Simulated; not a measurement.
**BNHS (doublet): correlated methods under varied settings at angle N2–B1–H4 = 154.5°**

What do other methods and options give for BNHS (doublet) at this geometry, and how long do they take?

Program: an electronic-structure code, Gaussian basis. Level of theory: the settings change from run to run. These are calculated values, not measurements.

12 further runs of the same task are left out: 1 for a mislabelled method, 9 that didn't finish, 2 set aside as unsound or not needed.

## 1. The geometry

The geometry derives from a PBE0/def2-TZVP stationary point (not a proven minimum). One angle is set to the value named; bond lengths are kept.

4 atoms, charge 0, spin multiplicity 2.

Atoms are counted from 1 here; the program's logs count them from 0.

Bond lengths: B1–N2 1.256 Å, B1–H4 1.170 Å, N2–S3 1.585 Å. Angles: N2–B1–H4 154.5°, B1–N2–S3 180.0°.

## 2. HF/def2-SVP

The input, in.yaml:

```yaml
crystal:
  periodic: [false, false, false]
  atoms:
    - {symbol: B, position_ang: [-0.290570, 0.000000, 0.713658]}
    - {symbol: N, position_ang: [-0.013440, 0.000000, -0.511079]}
    - {symbol: S, position_ang: [0.336409, 0.000000, -2.057192]}
    - {symbol: H, position_ang: [-0.032398, 0.000000, 1.854613]}
basis:
  gaussian: {orbitals: def2-SVP}
magnetization: {spin_polarized: false, initial_magnetization: 1}
hamiltonian: {xc: hf}
scf: {lower_state_search: light}
output: {orbitals: {seedname: orbitals}}
```

Started as:

```console
dft run in.yaml --threads 1 --pin off --events-out ev --progress --plain --max-ram 2393MiB
```

What it wrote:

```text
Functional definition: HF
  name "HF"
  cite "Fock, Z. Phys. 61, 126 (1930) doi:10.1007/BF01340294"
  parent pbe
  exchange = exact_x
  correlation = 0
498 factors; integrals over basis functions are off by at most 1.2e-3 eV
mean field evaluation 1: about -12978.4865 eV, gradient 2.2e1 eV
mean field evaluation 2: about -12978.5663 eV, gradient 2.2e1 eV
mean field evaluation 4: about -12980.0400 eV, gradient 4.2e0 eV
mean field evaluation 8: about -12980.1182 eV, gradient 3.2e-1 eV
mean field evaluation 16: about -12980.1196 eV, gradient 3.7e-6 eV
mean field evaluation 32: about -12980.1082 eV, gradient 2.9e-2 eV
mean field evaluation 64: about -12980.0972 eV, gradient 8.9e-1 eV
mean field evaluation 96: about -12980.1194 eV, gradient 3.9e-2 eV
mean field -12980.11956222 eV, -477.0105956704 hartree, gradient 3.7e-6 eV, S^2 0.750000; 4 other end points of the search recorded, 0 dependent functions left out
reference -12980.11956222 eV, -477.0105956704 hartree; 15, 14 occupied and 36, 37 virtual orbitals, 498 factors
Total energy: -12980.11956222 eV, -477.0105956704 hartree
```

Wall time 1.5 s (1 thread of Arm Neoverse N1, shared host).

## 3. CCSD on UHF/cc-pVDZ

The input, in.yaml:

```yaml
crystal:
  periodic: [false, false, false]
  atoms:
    - {symbol: B, position_ang: [-0.290570, 0.000000, 0.713658]}
    - {symbol: N, position_ang: [-0.013440, 0.000000, -0.511079]}
    - {symbol: S, position_ang: [0.336409, 0.000000, -2.057192]}
    - {symbol: H, position_ang: [-0.032398, 0.000000, 1.854613]}
basis:
  gaussian: {orbitals: cc-pVDZ}
magnetization: {spin_polarized: true, initial_magnetization: 1}
correlation: {method: ccsd, electrons: outside_noble_gas}
scf: {lower_state_search: off}
output: {forces: true}
```

Launched as before.

What it wrote (excerpt; [...] marks lines left out):

```text
Functional definition: HF
  name "HF"
  cite "Fock, Z. Phys. 61, 126 (1930) doi:10.1007/BF01340294"
  parent pbe
[...]
505 factors; integrals over basis functions are off by at most 1.1e-3 eV
[...]
mean field -12985.49193821 eV, -477.2080268468 hartree, gradient 2.4e-6 eV, S^2 0.768769; 0 other end points of the search recorded, 0 dependent functions left out
7 core orbitals not correlated: weight in the atoms' cores, before any rotation towards them, 1.000 or more for the frozen orbitals, at most 0.000 for the correlated occupied ones
reference -12985.49193821 eV, -477.2080268468 hartree; 8, 7 occupied and 36, 37 virtual orbitals, 505 factors
second order -9.51041829 eV of doubles, -0.00000000 eV of singles
cycle   1  -9.72671219 eV  change   -2.2e-1 eV  update   1.0e-1
[...]
cycle   4  -10.19976825 eV  change    8.5e-9 eV  update   7.6e-9
[...]
Total energy: -12995.69170646 eV, -477.5828614162 hartree
Atom 0 at    -0.290570     0.000000     0.713658 Å, force     0.542541    -0.000000     0.921982 eV/Å
Atom 1 at    -0.013440     0.000000    -0.511079 Å, force    -0.271271     0.000000     0.236888 eV/Å
Atom 2 at     0.336409     0.000000    -2.057192 Å, force     0.224737    -0.000000    -1.688851 eV/Å
Atom 3 at    -0.032398     0.000000     1.854613 Å, force    -0.496008     0.000000     0.529981 eV/Å
Dipole moment:    -0.023866     0.000000     0.200548 e Å
Checks for a lower state left out: starts, cluster_reference, orbital_swaps, neighbouring_geometries, increment
```

Run time: 15 s. Hardware: 1 thread of Arm Neoverse N1, shared host.

From the report: ⟨S²⟩ of the determinant 0.769 (pure doublet: 0.75); correlation -10.1998 eV; T1 0.024; largest double amplitude 0.06.

## 4. BCCD(T) on ROHF/cc-pVDZ

in.yaml: that of step 3 with these lines changed.

```diff
@@ -9,5 +9,4 @@
   gaussian: {orbitals: cc-pVDZ}
-magnetization: {spin_polarized: true, initial_magnetization: 1}
-correlation: {method: ccsd, electrons: outside_noble_gas}
-scf: {lower_state_search: off}
+magnetization: {spin_polarized: false, initial_magnetization: 1}
+correlation: {method: bccd_t, electrons: outside_noble_gas, diis_vectors: 2}
 output: {forces: true}
```

The command is unchanged.

What it wrote (excerpt; [...] marks lines left out):

```text
Functional definition: HF
  name "HF"
  cite "Fock, Z. Phys. 61, 126 (1930) doi:10.1007/BF01340294"
  parent pbe
[...]
505 factors; integrals over basis functions are off by at most 1.1e-3 eV
[...]
mean field -12985.35577710 eV, -477.2030230182 hartree, gradient 1.4e-6 eV, S^2 0.750000; 7 other end points of the search recorded, 0 dependent functions left out
[...]
determinant -12985.35577710 eV, -477.2030230182 hartree, with singles and doubles -12995.68784598 eV, -477.5827195462 hartree
determinant -12985.32945657 eV, -477.2020557566 hartree, with singles and doubles -12995.65175821 eV, -477.5813933452 hartree
determinant -12985.35577710 eV, -477.2030230182 hartree, with singles and doubles -12995.68840332 eV, -477.5827400281 hartree
determinant -12985.32945657 eV, -477.2020557566 hartree, with singles and doubles -12995.65246171 eV, -477.5814191984 hartree
[...]
7 core orbitals not correlated: weight in the atoms' cores, before any rotation towards them, 1.000 or more for the frozen orbitals, at most 0.000 for the correlated occupied ones
reference -12985.35577710 eV, -477.2030230182 hartree; 8, 7 occupied and 36, 37 virtual orbitals, 505 factors
second order -9.60303700 eV of doubles, -0.07846998 eV of singles
cycle   1  -10.29608038 eV  change    3.7e-2 eV  update   1.9e-2
[...]
cycle   4  -10.30303821 eV  change    4.0e-9 eV  update   7.9e-9
perturbative correction -0.43641369 eV, -0.0160379071 hartree
[...]
Total energy: -12996.09522899 eV, -477.5976905958 hartree
Atom 0 at    -0.290570     0.000000     0.713658 Å, force     0.303945    -0.000000     1.439682 eV/Å
Atom 1 at    -0.013440     0.000000    -0.511079 Å, force    -0.112229     0.000000    -0.230392 eV/Å
Atom 2 at     0.336409     0.000000    -2.057192 Å, force     0.241094    -0.000000    -1.757961 eV/Å
Atom 3 at    -0.032398     0.000000     1.854613 Å, force    -0.432811     0.000000     0.548671 eV/Å
Dipole moment:    -0.014286     0.000000     0.171423 e Å
```

Run time: 37 s. Hardware: 1 thread of Arm Neoverse N1, shared host; peak memory 0.29 GiB.

From the report: correlation -10.7395 eV; largest double amplitude 0.06.

## 5. MP2 on UHF/cc-pVDZ

in.yaml: that of step 4 with these lines changed.

```diff
@@ -9,4 +9,4 @@
   gaussian: {orbitals: cc-pVDZ}
-magnetization: {spin_polarized: false, initial_magnetization: 1}
-correlation: {method: bccd_t, electrons: outside_noble_gas, diis_vectors: 2}
+magnetization: {spin_polarized: true, initial_magnetization: 1}
+correlation: {method: mp2, electrons: all}
 output: {forces: true}
```

The command is unchanged.

What it wrote (excerpt; [...] marks lines left out):

```text
Functional definition: HF
  name "HF"
  cite "Fock, Z. Phys. 61, 126 (1930) doi:10.1007/BF01340294"
  parent pbe
[...]
505 factors; integrals over basis functions are off by at most 1.1e-3 eV
[...]
mean field -12985.49193821 eV, -477.2080268468 hartree, gradient 2.4e-6 eV, S^2 0.768769; 8 other end points of the search recorded, 0 dependent functions left out
reference -12985.49193821 eV, -477.2080268468 hartree; 15, 14 occupied and 36, 37 virtual orbitals, 505 factors
second order -9.81709502 eV of doubles, -0.00000000 eV of singles
[...]
Total energy: -12995.30903323 eV, -477.5687984345 hartree
Atom 0 at    -0.290570     0.000000     0.713658 Å, force     0.488006     0.000000     1.328907 eV/Å
Atom 1 at    -0.013440     0.000000    -0.511079 Å, force    -0.157697    -0.000000    -0.209541 eV/Å
Atom 2 at     0.336409     0.000000    -2.057192 Å, force     0.187404    -0.000000    -1.544869 eV/Å
Atom 3 at    -0.032398     0.000000     1.854613 Å, force    -0.517713     0.000000     0.425503 eV/Å
Dipole moment:    -0.021337    -0.000000     0.197265 e Å
```

Run time: 4 s. Hardware: 1 thread of Arm Neoverse N1, shared host.

From the report: ⟨S²⟩ of the determinant 0.769 (pure doublet: 0.75).

## 6. MP2 on ROHF/cc-pVDZ

in.yaml: that of step 5 with these lines changed.

```diff
@@ -9,4 +9,4 @@
   gaussian: {orbitals: cc-pVDZ}
-magnetization: {spin_polarized: true, initial_magnetization: 1}
-correlation: {method: mp2, electrons: all}
+magnetization: {spin_polarized: false, initial_magnetization: 1}
+correlation: {method: mp2, electrons: outside_noble_gas}
 output: {forces: true}
```

Launched as before.

What it wrote (excerpt; [...] marks lines left out):

```text
Functional definition: HF
  name "HF"
  cite "Fock, Z. Phys. 61, 126 (1930) doi:10.1007/BF01340294"
  parent pbe
[...]
505 factors; integrals over basis functions are off by at most 1.1e-3 eV
[...]
mean field -12985.35577710 eV, -477.2030230182 hartree, gradient 1.4e-6 eV, S^2 0.750000; 6 other end points of the search recorded, 0 dependent functions left out
[...]
7 core orbitals not correlated: weight in the atoms' cores, before any rotation towards them, 1.000 or more for the frozen orbitals, at most 0.000 for the correlated occupied ones
reference -12985.35577710 eV, -477.2030230182 hartree; 8, 7 occupied and 36, 37 virtual orbitals, 505 factors
second order -9.60303700 eV of doubles, -0.07846998 eV of singles
[...]
Total energy: -12995.03728408 eV, -477.5588118372 hartree
Atom 0 at    -0.290570     0.000000     0.713658 Å, force     0.423134     0.000000     1.487292 eV/Å
Atom 1 at    -0.013440     0.000000    -0.511079 Å, force    -0.116381    -0.000000    -0.369302 eV/Å
Atom 2 at     0.336409     0.000000    -2.057192 Å, force     0.193978     0.000000    -1.559842 eV/Å
Atom 3 at    -0.032398     0.000000     1.854613 Å, force    -0.500730     0.000000     0.441851 eV/Å
Dipole moment:    -0.020285    -0.000000     0.187938 e Å
```

Wall time 4.5 s (1 thread of Arm Neoverse N1, shared host).

## 7. CCSD on ROHF/def2-SVP

in.yaml: that of step 6 with these lines changed.

```diff
@@ -8,5 +8,4 @@
 basis:
-  gaussian: {orbitals: cc-pVDZ}
+  gaussian: {orbitals: def2-SVP}
 magnetization: {spin_polarized: false, initial_magnetization: 1}
-correlation: {method: mp2, electrons: outside_noble_gas}
-output: {forces: true}
+correlation: {method: ccsd, electrons: outside_noble_gas, diis_vectors: 4}
```

Launched as before.

What it wrote (excerpt; [...] marks lines left out):

```text
Functional definition: HF
  name "HF"
  cite "Fock, Z. Phys. 61, 126 (1930) doi:10.1007/BF01340294"
  parent pbe
[...]
498 factors; integrals over basis functions are off by at most 1.2e-3 eV
[...]
mean field -12980.11956222 eV, -477.0105956704 hartree, gradient 5.3e-6 eV, S^2 0.750000; 7 other end points of the search recorded, 0 dependent functions left out
[...]
determinant -12980.11956222 eV, -477.0105956704 hartree, with singles and doubles -12990.38407803 eV, -477.3878096692 hartree
determinant -12980.09449188 eV, -477.0096743527 hartree, with singles and doubles -12990.34960860 eV, -477.3865429410 hartree
determinant -12980.11956222 eV, -477.0105956704 hartree, with singles and doubles -12990.38467725 eV, -477.3878316901 hartree
determinant -12980.09449188 eV, -477.0096743527 hartree, with singles and doubles -12990.35031781 eV, -477.3865690040 hartree
7 core orbitals not correlated: weight in the atoms' cores, before any rotation towards them, 1.000 or more for the frozen orbitals, at most 0.000 for the correlated occupied ones
reference -12980.11956222 eV, -477.0105956704 hartree; 8, 7 occupied and 36, 37 virtual orbitals, 498 factors
second order -9.52057583 eV of doubles, -0.07584870 eV of singles
cycle   1  -10.26511218 eV  change    2.9e-6 eV  update   3.0e-6
Total energy: -12990.38467440 eV, -477.3878315850 hartree
```

It took 8.5 s on 1 thread of Arm Neoverse N1, shared host.

From the report: correlation -10.2651 eV; T1 0.026; largest double amplitude 0.05.

## 8. BCCD(T)/cc-pVDZ

in.yaml: that of step 7 with these lines changed.

```diff
@@ -8,4 +8,5 @@
 basis:
-  gaussian: {orbitals: def2-SVP}
+  gaussian: {orbitals: cc-pVDZ}
 magnetization: {spin_polarized: false, initial_magnetization: 1}
-correlation: {method: ccsd, electrons: outside_noble_gas, diis_vectors: 4}
+hamiltonian: {xc: {name: r2SCAN}}
+correlation: {method: bccd_t, electrons: valence}
```

Launched as before.

What it wrote (excerpt; [...] marks lines left out):

```text
Functional definition: r2SCAN
  name "r2SCAN"
  cite "Furness, Kaplan, Ning, Perdew & Sun, J. Phys. Chem. Lett. 11, 8208 (2020) doi:10.1021/acs.jpclett.0c02405"
  cite "Furness, Kaplan, Ning, Perdew & Sun, J. Phys. Chem. Lett. 11, 9248 (2020) doi:10.1021/acs.jpclett.0c03077"
  parent r2scan
[...]
505 factors; integrals over basis functions are off by at most 1.1e-3 eV
[...]
mean field -13014.42047459 eV, -478.2711309500 hartree, gradient 2.1e-6 eV, S^2 0.750000; 6 other end points of the search recorded, 0 dependent functions left out
[...]
7 core orbitals not correlated: weight in the atoms' cores, before any rotation towards them, 1.000 or more for the frozen orbitals, at most 0.000 for the correlated occupied ones
reference -12984.77689421 eV, -477.1817494645 hartree; 8, 7 occupied and 36, 37 virtual orbitals, 505 factors
second order -10.27471516 eV of doubles, -0.41671967 eV of singles
cycle   1  -10.34281309 eV  change    3.4e-1 eV  update   1.2e-1
[...]
cycle  12  -10.82168085 eV  change   -7.8e-6 eV  update   1.4e-5
perturbative correction -0.43690282 eV, -0.0160558824 hartree
Total energy: -12996.03547788 eV, -477.5954947829 hartree
```

Run time: 29 s. Hardware: 1 thread of Arm Neoverse N1, shared host.

From the report: correlation -11.2586 eV; largest double amplitude 0.06.

## 9. CISD/cc-pVDZ

in.yaml: that of step 8 with these lines changed.

```diff
@@ -10,3 +10,4 @@
 magnetization: {spin_polarized: false, initial_magnetization: 1}
-hamiltonian: {xc: {name: r2SCAN}}
-correlation: {method: bccd_t, electrons: valence}
+correlation: {active_space: {ras: {orbitals: [7, 1, 36], electrons: 15, max_holes: 2, max_particles: 2}, fixed_orbitals: true}}
+accuracy: high
+output: {forces: true}
```

The command is unchanged.

What it wrote (excerpt; [...] marks lines left out):

```text
Functional definition: HF
  name "HF"
  cite "Fock, Z. Phys. 61, 126 (1930) doi:10.1007/BF01340294"
  parent pbe
[...]
1029 factors; integrals over basis functions are off by at most 3.9e-9 eV
[...]
mean field -12985.35586175 eV, -477.2030261290 hartree, gradient 2.9e-8 eV, S^2 0.750000; 6 other end points of the search recorded, 0 dependent functions left out
reference -12985.35586175 eV, -477.2030261290 hartree; 15, 14 occupied and 36, 37 virtual orbitals, 1029 factors
state -12994.57600450 eV, -477.5418601253 hartree
[...]
Total energy: -12994.57600450 eV, -477.5418601253 hartree
Atom 0 at    -0.290570     0.000000     0.713658 Å, force     0.882196    -0.000000     0.315642 eV/Å
Atom 1 at    -0.013440     0.000000    -0.511079 Å, force    -0.462390    -0.000000     0.787523 eV/Å
Atom 2 at     0.336409     0.000000    -2.057192 Å, force     0.181710     0.000000    -1.510081 eV/Å
Atom 3 at    -0.032398     0.000000     1.854613 Å, force    -0.601517     0.000000     0.406915 eV/Å
Dipole moment:    -0.039387    -0.000000     0.248822 e Å
```

It took 28 s on 1 thread of Arm Neoverse N1, shared host.

From the report: 86,646 determinants.

## 10. CCSD on ROHF/cc-pVDZ

in.yaml: that of step 9 with these lines changed.

```diff
@@ -10,4 +10,3 @@
 magnetization: {spin_polarized: false, initial_magnetization: 1}
-correlation: {active_space: {ras: {orbitals: [7, 1, 36], electrons: 15, max_holes: 2, max_particles: 2}, fixed_orbitals: true}}
-accuracy: high
+correlation: {method: ccsd, electrons: outside_noble_gas, diis_vectors: 4}
 output: {forces: true}
```

Launched as before.

What it wrote (excerpt; [...] marks lines left out):

```text
Functional definition: HF
  name "HF"
  cite "Fock, Z. Phys. 61, 126 (1930) doi:10.1007/BF01340294"
  parent pbe
[...]
505 factors; integrals over basis functions are off by at most 1.1e-3 eV
[...]
mean field -12985.35577710 eV, -477.2030230182 hartree, gradient 1.4e-6 eV, S^2 0.750000; 7 other end points of the search recorded, 0 dependent functions left out
[...]
determinant -12985.35577710 eV, -477.2030230182 hartree, with singles and doubles -12995.68784598 eV, -477.5827195462 hartree
determinant -12985.32945657 eV, -477.2020557566 hartree, with singles and doubles -12995.65175821 eV, -477.5813933452 hartree
determinant -12985.35577710 eV, -477.2030230182 hartree, with singles and doubles -12995.68840332 eV, -477.5827400281 hartree
determinant -12985.32945657 eV, -477.2020557566 hartree, with singles and doubles -12995.65246171 eV, -477.5814191984 hartree
7 core orbitals not correlated: weight in the atoms' cores, before any rotation towards them, 1.000 or more for the frozen orbitals, at most 0.000 for the correlated occupied ones
reference -12985.35577710 eV, -477.2030230182 hartree; 8, 7 occupied and 36, 37 virtual orbitals, 505 factors
second order -9.60303700 eV of doubles, -0.07846998 eV of singles
cycle   1  -10.33262326 eV  change    3.0e-6 eV  update   2.8e-6
[...]
cycle  12  -10.33262131 eV  change    9.0e-9 eV  update   1.3e-8
[...]
the multipliers restart with 30 DIIS vectors
Total energy: -12995.68839842 eV, -477.5827398478 hartree
Atom 0 at    -0.290570     0.000000     0.713658 Å, force     0.538386    -0.000000     0.927439 eV/Å
Atom 1 at    -0.013440     0.000000    -0.511079 Å, force    -0.269715     0.000000     0.236001 eV/Å
Atom 2 at     0.336409     0.000000    -2.057192 Å, force     0.225788     0.000000    -1.693257 eV/Å
Atom 3 at    -0.032398     0.000000     1.854613 Å, force    -0.494458     0.000000     0.529816 eV/Å
Dipole moment:    -0.023606     0.000000     0.199636 e Å
```

It took 68 s on 1 thread of Arm Neoverse N1, shared host.

From the report: correlation -10.3326 eV; T1 0.027; largest double amplitude 0.06.

## 11. The runs in one table

Where basis and cores are those of an earlier UCCSDT(Q)/cc-pVDZ run (-12996.1610 eV), and the state is the same kind, the miss against it is given.

```tsv
level	correlated	functions	energy (eV)	from UCCSDT(Q) (meV)	time
HF/def2-SVP		51	-12980.1196		1.5 s
CCSD on UHF/cc-pVDZ	outside noble gas	51	-12995.6917	469.3	15 s
BCCD(T) on ROHF/cc-pVDZ	outside noble gas	51	-12996.0952	65.8	37 s
MP2 on UHF/cc-pVDZ	all	51	-12995.3090		4 s
MP2 on ROHF/cc-pVDZ	outside noble gas	51	-12995.0373	1123.7	4.5 s
CCSD on ROHF/def2-SVP	outside noble gas	51	-12990.3847		8.5 s
BCCD(T)/cc-pVDZ (on r2SCAN orbitals)	valence	51	-12996.0355	125.5	29 s
CISD/cc-pVDZ	outside noble gas	51	-12994.5760	1585.0	28 s
CCSD on ROHF/cc-pVDZ	outside noble gas	51	-12995.6884	472.6	68 s
```

## 12. Outcome

```
quantity                       value
    runs                           9
quickest          HF/def2-SVP, 1.5 s
 slowest  CCSD on ROHF/cc-pVDZ, 68 s
```

In words: Total energies in different bases, with other cores or another treatment of relativity can't be set against each other. CCSD on ROHF/cc-pVDZ took 44 times as long as HF/def2-SVP; the jobs differ in more than the method. Among the correlated runs with a miss given, it spans +66 to +1585 meV. Cores frozen from Kohn-Sham orbitals shift the total energy.
